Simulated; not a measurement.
According to the unnamed program at the HSE06 level (PAW), PbO$_{2}$ in the rutile structure (P4_2/mnm) relaxes to a = 4.976 Å, c = 3.359 Å. Pb has 6 nearest neighbours from 2.16 Å (octahedral); O has 3 nearest neighbours from 2.16 Å (trigonal planar).

The Kohn–Sham gap is 0.28 eV (indirect). The valence maximum lies at R and the conduction minimum at Γ. Gap from HSE06 with spin–orbit coupling: 0.30 eV (at the special points and the edges found without it).

An equation-of-state fit gives a bulk modulus of 142 GPa. Bader charges are Pb +2.25, O -1.13 e.

Measured, for comparison: a (Å) 4.958 [room temperature; as given in Zenji Hiroi, Progress in Solid State Chemistry (2015), arXiv:1503.02262] against 4.976; c (Å) 3.388 [room temperature; as given in Zenji Hiroi, Progress in Solid State Chemistry (2015), arXiv:1503.02262] against 3.359. The calculation is for a static lattice.

Symmetry was held in the HSE06 relaxation. The hybrid was solved on a coarse mesh, the path and, where they were found, the r²SCAN edge points; its band edges are the extreme levels among these. Spin–orbit coupling is left out wherever it is not named.

Potentials: the later of the program's two PAW sets.
